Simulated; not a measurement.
**CHAlS (singlet): wave-function methods side by side at distance Al2–S3 = 2.016 Å, cc-pVDZ**

How much of the correlation energy of CHAlS (singlet) does each wave-function method recover here?

Computed with an electronic-structure code, Gaussian basis. Level: cc-pVDZ, core rule «outside noble gas», up to 11 orbitals frozen.

Plan: UHF; CCSD(T) on RHF; CCSD(T) on UHF; BCCD(T) on RHF; CISD; CCSDT(Q) on RHF; CCSDT(Q) on UHF; CASSCF and MRCISD+Q, 2 electrons in 2 orbitals; CASSCF and NEVPT2, 2 electrons in 2 orbitals; CASSCF and MRCISD+Q, 8 electrons in 8 orbitals; CASSCF and NEVPT2, 8 electrons in 8 orbitals.

45 further runs of the same task are left out: 4 for a mislabelled method, 37 that didn't finish, 4 set aside as unsound or not needed.

## (1) The system

The geometry derives from a PBE0/def2-TZVP stationary point (not a proven minimum). One bond is set to the value named and the two fragments are kept rigid.

4 atoms, charge 0, spin multiplicity 1.

Atoms are counted from 1 here; the program's logs count them from 0.

Bond lengths: C1–Al2 1.949 Å, C1–H4 1.103 Å, Al2–S3 2.016 Å. Angles: Al2–C1–H4 115.3°, C1–Al2–S3 168.7°.

As a file:

```
C     0.0000   -0.3499    1.3131
Al    0.0000   -0.0602   -0.6138
S     0.0000   -0.1560   -2.6278
H    -0.0001    0.5661    1.9284
```

In the tables R marks a restricted determinant and U an unrestricted one; 'frontier' is the active space of 8 electrons in 8 orbitals; 'pair' is the active space of 2 electrons in 2 orbitals; energies count from the table's Hartree-Fock row.

## (2) UHF

Contents of in.yaml:

```yaml
crystal:
  periodic: [false, false, false]
  atoms:
    - {symbol: C, position_ang: [0.000002, -0.349884, 1.313129]}
    - {symbol: Al, position_ang: [0.000046, -0.060167, -0.613775]}
    - {symbol: S, position_ang: [0.000007, -0.156036, -2.627785]}
    - {symbol: H, position_ang: [-0.000055, 0.566088, 1.928432]}
basis:
  gaussian: {orbitals: cc-pVDZ}
magnetization: {spin_polarized: true, initial_magnetization: 0}
hamiltonian: {xc: hf}
output: {orbitals: {seedname: orbitals}}
```

Command:

```console
$ dft run in.yaml --threads 1 --pin off --events-out ev --progress --plain --max-ram 2393MiB
```

Log:

```text
Functional definition: HF
  name "HF"
  cite "Fock, Z. Phys. 61, 126 (1930) doi:10.1007/BF01340294"
  parent pbe
  exchange = exact_x
  correlation = 0
551 factors; integrals over basis functions are off by at most 6.3e-4 eV
mean field evaluation 1: about -18440.8652 eV, gradient 1.6e1 eV
mean field evaluation 2: about -18440.8949 eV, gradient 1.6e1 eV
mean field evaluation 4: about -18443.3239 eV, gradient 1.8e0 eV
mean field evaluation 8: about -18443.3890 eV, gradient 1.4e-1 eV
mean field evaluation 16: about -18443.5935 eV, gradient 1.3e0 eV
mean field evaluation 32: about -18442.2689 eV, gradient 1.5e1 eV
mean field evaluation 64: about -18444.1220 eV, gradient 5.1e-1 eV
mean field evaluation 96: about -18443.1451 eV, gradient 2.0e-1 eV
mean field evaluation 128: about -18443.1599 eV, gradient 9.9e-2 eV
mean field evaluation 160: about -18443.0778 eV, gradient 5.0e-1 eV
mean field evaluation 192: about -18442.6741 eV, gradient 4.3e-1 eV
mean field evaluation 224: about -18444.0822 eV, gradient 8.0e-4 eV
mean field evaluation 256: about -18430.5138 eV, gradient 2.2e1 eV
mean field evaluation 288: about -18433.9554 eV, gradient 1.3e1 eV
mean field -18444.26894013 eV, -677.8143815754 hartree, gradient 1.4e-5 eV, S^2 0.929944; 4 other end points of the search recorded, 0 dependent functions left out
reference -18444.26894013 eV, -677.8143815754 hartree; 18, 18 occupied and 37, 37 virtual orbitals, 551 factors
Total energy: -18444.26894013 eV, -677.8143815754 hartree
```

Run time: 3.5 s. Hardware: 1 thread of Arm Neoverse V1, shared host.

From the report: ⟨S²⟩ of the determinant 0.930 (pure singlet: 0.00). The determinant is far from a pure spin state, so its energy mixes those of several spin states (harmless only where they are near-degenerate, as at dissociation).

The unrestricted solution breaks the spin symmetry, so the restricted determinant is unstable here.

## (3) CCSD(T) on RHF

in.yaml: that of step 2 with these lines changed.

```diff
@@ -9,4 +9,3 @@
   gaussian: {orbitals: cc-pVDZ}
-magnetization: {spin_polarized: true, initial_magnetization: 0}
-hamiltonian: {xc: hf}
-output: {orbitals: {seedname: orbitals}}
+magnetization: {spin_polarized: false}
+correlation: {method: ccsd_t, electrons: outside_noble_gas}
```

Same command.

Log (excerpt; [...] marks lines left out):

```text
Functional definition: HF
  name "HF"
  cite "Fock, Z. Phys. 61, 126 (1930) doi:10.1007/BF01340294"
  parent pbe
[...]
551 factors; integrals over basis functions are off by at most 6.3e-4 eV
[...]
mean field -18443.38956441 eV, -677.7820651138 hartree, gradient 2.7e-6 eV, S^2 0.000000; 1 other end points of the search recorded, 0 dependent functions left out; unrestricted orbitals would lower it
determinant -18443.38956441 eV, -677.7820651138 hartree, with singles and doubles -18452.05175359 eV, -678.1003946945 hartree
determinant -18441.50439873 eV, -677.7127865527 hartree, with singles and doubles -18450.35302452 eV, -678.0379675525 hartree
11 core orbitals not correlated: weight in the atoms' cores, before any rotation towards them, 1.000 or more for the frozen orbitals, at most 0.000 for the correlated occupied ones
reference -18443.38956441 eV, -677.7820651138 hartree; 7, 7 occupied and 37, 37 virtual orbitals, 551 factors
second order -7.59871498 eV of doubles, -0.00000000 eV of singles
cycle   1  -8.66624604 eV  change   -4.1e-3 eV  update   8.1e-3
[...]
cycle  12  -8.67993851 eV  change   -4.7e-6 eV  update   7.0e-6
perturbative correction -0.38921936 eV, -0.0143035477 hartree
Total energy: -18452.45872228 eV, -678.1153505181 hartree
```

Wall time 2.1 s (1 thread of Arm Neoverse V1, shared host).

From the report: correlation -9.0692 eV; T1 0.038; largest double amplitude 0.08.

## (4) CCSD(T) on UHF

in.yaml: that of step 3 with these lines changed.

```diff
@@ -9,3 +9,3 @@
   gaussian: {orbitals: cc-pVDZ}
-magnetization: {spin_polarized: false}
+magnetization: {spin_polarized: true, initial_magnetization: 0}
 correlation: {method: ccsd_t, electrons: outside_noble_gas}
```

Launched as before.

Log (excerpt; [...] marks lines left out):

```text
Functional definition: HF
  name "HF"
  cite "Fock, Z. Phys. 61, 126 (1930) doi:10.1007/BF01340294"
  parent pbe
[...]
551 factors; integrals over basis functions are off by at most 6.3e-4 eV
[...]
mean field -18444.26894013 eV, -677.8143815754 hartree, gradient 8.2e-6 eV, S^2 0.929944; 16 other end points of the search recorded, 0 dependent functions left out
determinant -18444.26894013 eV, -677.8143815754 hartree, with singles and doubles -18452.45822931 eV, -678.1153324016 hartree
determinant -18444.08222133 eV, -677.8075197860 hartree, with singles and doubles -18452.31521106 eV, -678.1100765779 hartree
determinant -18443.19301782 eV, -677.7748421596 hartree, with singles and doubles -18451.08014569 eV, -678.0646887626 hartree
determinant -18443.08498163 eV, -677.7708719030 hartree, with singles and doubles -18451.15137372 eV, -678.0673063448 hartree
[...]
determinant -18444.26894013 eV, -677.8143815754 hartree, with singles and doubles -18452.50886769 eV, -678.1171933277 hartree
determinant -18444.08222133 eV, -677.8075197860 hartree, with singles and doubles -18452.40948875 eV, -678.1135412192 hartree
determinant -18443.38956441 eV, -677.7820651138 hartree, with singles and doubles -18452.05271067 eV, -678.1004298664 hartree
11 core orbitals not correlated: weight in the atoms' cores, before any rotation towards them, 1.000 or more for the frozen orbitals, at most 0.000 for the correlated occupied ones
reference -18444.26894013 eV, -677.8143815754 hartree; 7, 7 occupied and 37, 37 virtual orbitals, 551 factors
second order -7.17966184 eV of doubles, -0.00000000 eV of singles
cycle   1  -8.23992822 eV  change   -6.7e-7 eV  update   4.0e-6
perturbative correction -0.39958877 eV, -0.0146846163 hartree
WARN: the results are in doubt because among natural orbitals the method converges to other amplitudes
Total energy: -18452.90845712 eV, -678.1318779685 hartree
In doubt: among natural orbitals the method converges to other amplitudes
```

It took 23 s on 1 thread of Arm Neoverse V1, shared host.

From the report: ⟨S²⟩ of the determinant 0.930 (pure singlet: 0.00); correlation -8.6395 eV; T1 0.030; largest double amplitude 0.10. The determinant is far from a pure spin state, so its energy mixes those of several spin states (harmless only where they are near-degenerate, as at dissociation). Mind the lines of doubt at the end of the log.

## (5) BCCD(T) on RHF

in.yaml: that of step 4 with these lines changed.

```diff
@@ -9,3 +9,3 @@
   gaussian: {orbitals: cc-pVDZ}
-magnetization: {spin_polarized: true, initial_magnetization: 0}
-correlation: {method: ccsd_t, electrons: outside_noble_gas}
+magnetization: {spin_polarized: false}
+correlation: {method: bccd_t, electrons: outside_noble_gas}
```

Same command.

Log (excerpt; [...] marks lines left out):

```text
Functional definition: HF
  name "HF"
  cite "Fock, Z. Phys. 61, 126 (1930) doi:10.1007/BF01340294"
  parent pbe
[...]
551 factors; integrals over basis functions are off by at most 6.3e-4 eV
[...]
mean field -18443.38956441 eV, -677.7820651138 hartree, gradient 2.7e-6 eV, S^2 0.000000; 1 other end points of the search recorded, 0 dependent functions left out; unrestricted orbitals would lower it
determinant -18443.38956441 eV, -677.7820651138 hartree, with singles and doubles -18452.05175359 eV, -678.1003946945 hartree
determinant -18441.50439873 eV, -677.7127865527 hartree, with singles and doubles -18450.35302452 eV, -678.0379675525 hartree
11 core orbitals not correlated: weight in the atoms' cores, before any rotation towards them, 1.000 or more for the frozen orbitals, at most 0.000 for the correlated occupied ones
reference -18443.38956441 eV, -677.7820651138 hartree; 7, 7 occupied and 37, 37 virtual orbitals, 551 factors
second order -7.59871498 eV of doubles, -0.00000000 eV of singles
cycle   1  -8.62632880 eV  change    3.6e-2 eV  update   2.9e-2
[...]
cycle  14  -8.63595614 eV  change    3.9e-6 eV  update   7.9e-6
perturbative correction -0.43058408 eV, -0.0158236732 hartree
Total energy: -18452.45610464 eV, -678.1152543214 hartree
```

It took 1.9 s on 1 thread of Arm Neoverse V1, shared host.

From the report: correlation -9.0665 eV; largest double amplitude 0.08.

## (6) CISD

in.yaml: that of step 5 with these lines changed.

```diff
@@ -9,3 +9,2 @@
   gaussian: {orbitals: cc-pVDZ}
-magnetization: {spin_polarized: false}
-correlation: {method: bccd_t, electrons: outside_noble_gas}
+correlation: {active_space: {ras: {orbitals: [7, 0, 37], electrons: 14, max_holes: 2, max_particles: 2}, fixed_orbitals: true}}
```

Launched as before.

Log:

```text
Functional definition: HF
  name "HF"
  cite "Fock, Z. Phys. 61, 126 (1930) doi:10.1007/BF01340294"
  parent pbe
  exchange = exact_x
  correlation = 0
551 factors; integrals over basis functions are off by at most 6.3e-4 eV
mean field evaluation 1: about -18440.8652 eV, gradient 2.3e1 eV
mean field evaluation 2: about -18440.8949 eV, gradient 2.3e1 eV
mean field evaluation 4: about -18443.3239 eV, gradient 2.5e0 eV
mean field evaluation 8: about -18443.3890 eV, gradient 2.0e-1 eV
mean field -18443.38956441 eV, -677.7820651138 hartree, gradient 2.7e-6 eV, S^2 0.000000; 0 other end points of the search recorded, 0 dependent functions left out
reference -18443.38956441 eV, -677.7820651138 hartree; 18, 18 occupied and 37, 37 virtual orbitals, 551 factors
state -18451.03869514 eV, -678.0631654833 hartree
Total energy: -18451.03869514 eV, -678.0631654833 hartree
```

Run time: 2.3 s. Hardware: 1 thread of Arm Neoverse V1, shared host.

From the report: 95,572 determinants.

## (7) CCSDT(Q) on RHF

in.yaml: that of step 6 with these lines changed.

```diff
@@ -9,2 +9,3 @@
   gaussian: {orbitals: cc-pVDZ}
-correlation: {active_space: {ras: {orbitals: [7, 0, 37], electrons: 14, max_holes: 2, max_particles: 2}, fixed_orbitals: true}}
+magnetization: {spin_polarized: false}
+correlation: {method: ccsdt_q, electrons: outside_noble_gas}
```

Launched as before.

Log (excerpt; [...] marks lines left out):

```text
Functional definition: HF
  name "HF"
  cite "Fock, Z. Phys. 61, 126 (1930) doi:10.1007/BF01340294"
  parent pbe
[...]
1033 factors; integrals over basis functions are off by at most 2.2e-7 eV
[...]
mean field -18443.38964371 eV, -677.7820680278 hartree, gradient 2.5e-6 eV, S^2 0.000000; 1 other end points of the search recorded, 0 dependent functions left out; unrestricted orbitals would lower it
[...]
determinant -18443.38964371 eV, -677.7820680278 hartree, with singles and doubles -18452.05184070 eV, -678.1003978957 hartree
determinant -18441.50448344 eV, -677.7127896656 hartree, with singles and doubles -18450.35311860 eV, -678.0379710099 hartree
11 core orbitals not correlated: weight in the atoms' cores, before any rotation towards them, 1.000 or more for the frozen orbitals, at most 0.000 for the correlated occupied ones
reference -18443.38964371 eV, -677.7820680278 hartree; 7, 7 occupied and 37, 37 virtual orbitals, 1033 factors
second order -7.59874267 eV of doubles, -0.00000000 eV of singles
cycle   1  -8.21330460 eV  change   -6.1e-1 eV  update   1.3e-1
[...]
cycle  31  -9.15059975 eV  change    4.7e-7 eV  update   7.9e-7
perturbative correction -0.06832098 eV, -0.0025107498 hartree
Total energy: -18452.60856444 eV, -678.1208571159 hartree
```

Wall time 55 s (1 thread of Arm Neoverse V1, shared host); peak memory 0.41 GiB.

From the report: correlation -9.2189 eV; T1 0.053; largest double amplitude 0.12.

## (8) CCSDT(Q) on UHF

in.yaml: that of step 7 with these lines changed.

```diff
@@ -9,3 +9,3 @@
   gaussian: {orbitals: cc-pVDZ}
-magnetization: {spin_polarized: false}
+magnetization: {spin_polarized: true, initial_magnetization: 0}
 correlation: {method: ccsdt_q, electrons: outside_noble_gas}
```

The command is unchanged.

Log (excerpt; [...] marks lines left out):

```text
Functional definition: HF
  name "HF"
  cite "Fock, Z. Phys. 61, 126 (1930) doi:10.1007/BF01340294"
  parent pbe
[...]
1033 factors; integrals over basis functions are off by at most 2.2e-7 eV
[...]
mean field -18444.26902200 eV, -677.8143845839 hartree, gradient 8.3e-6 eV, S^2 0.929945; 19 other end points of the search recorded, 0 dependent functions left out
determinant -18444.26902200 eV, -677.8143845839 hartree, with singles and doubles -18452.45831495 eV, -678.1153355490 hartree
determinant -18444.08230477 eV, -677.8075228523 hartree, with singles and doubles -18452.31529768 eV, -678.1100797612 hartree
determinant -18443.19310698 eV, -677.7748454364 hartree, with singles and doubles -18451.08023728 eV, -678.0646921287 hartree
determinant -18443.08506943 eV, -677.7708751296 hartree, with singles and doubles -18451.15146252 eV, -678.0673096079 hartree
[...]
determinant -18444.08230477 eV, -677.8075228523 hartree, with singles and doubles -18452.40957434 eV, -678.1135443645 hartree
determinant -18443.38964371 eV, -677.7820680278 hartree, with singles and doubles -18452.05279759 eV, -678.1004330607 hartree
11 core orbitals not correlated: weight in the atoms' cores, before any rotation towards them, 1.000 or more for the frozen orbitals, at most 0.000 for the correlated occupied ones
reference -18444.26902200 eV, -677.8143845839 hartree; 7, 7 occupied and 37, 37 virtual orbitals, 1033 factors
second order -7.17967899 eV of doubles, -0.00000000 eV of singles
cycle   1  -7.77585170 eV  change   -6.0e-1 eV  update   1.2e-1
[...]
cycle  53  -8.91400426 eV  change   -4.1e-7 eV  update   1.8e-7
perturbative correction -0.11464225 eV, -0.0042130249 hartree
WARN: the results are in doubt because among natural orbitals full CI differs from the method by +0.993 eV
Total energy: -18453.29766851 eV, -678.1461812232 hartree
In doubt: among natural orbitals full CI differs from the method by +0.993 eV
```

Wall time 5.5 min (1 thread of Arm Neoverse V1, shared host); peak memory 0.8 GiB.

From the report: ⟨S²⟩ of the determinant 0.930 (pure singlet: 0.00); correlation -9.0286 eV; T1 0.077; largest double amplitude 0.40. The determinant is far from a pure spin state, so its energy mixes those of several spin states (harmless only where they are near-degenerate, as at dissociation). Mind the lines of doubt at the end of the log.

## (9) CASSCF and MRCISD+Q, 2 electrons in 2 orbitals

in.yaml: that of step 8 with these lines changed.

```diff
@@ -9,3 +9,2 @@
   gaussian: {orbitals: cc-pVDZ}
-magnetization: {spin_polarized: true, initial_magnetization: 0}
-correlation: {method: ccsdt_q, electrons: outside_noble_gas}
+correlation: {method: fic_mrcisd_q, electrons: outside_noble_gas, active_space: {window: {electrons: 2, orbitals: 2}}}
```

The command is unchanged.

Log (excerpt; [...] marks lines left out):

```text
Functional definition: HF
  name "HF"
  cite "Fock, Z. Phys. 61, 126 (1930) doi:10.1007/BF01340294"
  parent pbe
[...]
551 factors; integrals over basis functions are off by at most 6.3e-4 eV
[...]
mean field -18443.38956441 eV, -677.7820651138 hartree, gradient 2.7e-6 eV, S^2 0.000000; 0 other end points of the search recorded, 0 dependent functions left out; unrestricted orbitals would lower it
reference -18443.38956441 eV, -677.7820651138 hartree; 18, 18 occupied and 37, 37 virtual orbitals, 551 factors
state -18443.90939893 eV, -677.8011686799 hartree
contracted CI cycle   1: correlation 0.00000000 eV, 0.0000000000 hartree, residual 2.15e1 eV
contracted CI cycle   2: correlation -7.01208045 eV, -0.2576892036 hartree, residual 3.57e0 eV
contracted CI cycle   3: correlation -7.26510678 eV, -0.2669877499 hartree, residual 1.20e0 eV
[...]
contracted CI cycle   4: correlation -7.42429994 eV, -0.2728379905 hartree, residual 3.76e-1 eV
contracted CI cycle   5: correlation -7.42847785 eV, -0.2729915259 hartree, residual 1.79e-1 eV
contracted CI cycle   6: correlation -7.42941275 eV, -0.2730258826 hartree, residual 8.92e-2 eV
contracted CI cycle   7: correlation -7.42961305 eV, -0.2730332438 hartree, residual 4.02e-2 eV
contracted CI cycle   8: correlation -7.42964890 eV, -0.2730345610 hartree, residual 1.67e-2 eV
contracted CI cycle   9: correlation -7.42965511 eV, -0.2730347892 hartree, residual 6.56e-3 eV
contracted CI cycle  10: correlation -7.42965614 eV, -0.2730348272 hartree, residual 2.85e-3 eV
contracted CI cycle  11: correlation -7.42965635 eV, -0.2730348348 hartree, residual 1.29e-3 eV
state -18443.71458643 eV, -677.7940094524 hartree; corrected -18452.21845361 eV, -678.1065208073 hartree
state -18443.90939893 eV, -677.8011686799 hartree; corrected -18452.24003650 eV, -678.1073139639 hartree
[...]
Total energy: -18452.24003650 eV, -678.1073139639 hartree
```

It took 3.8 s on 1 thread of Arm Neoverse V1, shared host.

From the report: 4 determinants; active occupations 1.93, 0.07.

## (10) CASSCF and NEVPT2, 2 electrons in 2 orbitals

in.yaml: that of step 9 with these lines changed.

```diff
@@ -9,2 +9,2 @@
   gaussian: {orbitals: cc-pVDZ}
-correlation: {method: fic_mrcisd_q, electrons: outside_noble_gas, active_space: {window: {electrons: 2, orbitals: 2}}}
+correlation: {method: sc_nevpt2, electrons: outside_noble_gas, active_space: {window: {electrons: 2, orbitals: 2}}}
```

The command is unchanged.

Log (excerpt; [...] marks lines left out):

```text
Functional definition: HF
  name "HF"
  cite "Fock, Z. Phys. 61, 126 (1930) doi:10.1007/BF01340294"
  parent pbe
[...]
551 factors; integrals over basis functions are off by at most 6.3e-4 eV
[...]
mean field -18443.38956441 eV, -677.7820651138 hartree, gradient 2.7e-6 eV, S^2 0.000000; 0 other end points of the search recorded, 0 dependent functions left out; unrestricted orbitals would lower it
reference -18443.38956441 eV, -677.7820651138 hartree; 18, 18 occupied and 37, 37 virtual orbitals, 551 factors
state -18443.90939893 eV, -677.8011686799 hartree
state -18443.90939893 eV, -677.8011686799 hartree; corrected -18451.02143893 eV, -678.0625313290 hartree
state -18443.71458643 eV, -677.7940094524 hartree
state -18443.71458643 eV, -677.7940094524 hartree; corrected -18451.01631484 eV, -678.0623430222 hartree
state -18443.90939893 eV, -677.8011686799 hartree; corrected -18451.02143893 eV, -678.0625313290 hartree
[...]
Total energy: -18451.02143893 eV, -678.0625313290 hartree
```

Wall time 3 s (1 thread of Arm Neoverse V1, shared host).

From the report: 4 determinants; active occupations 1.93, 0.07.

[end of part 1 of 2]
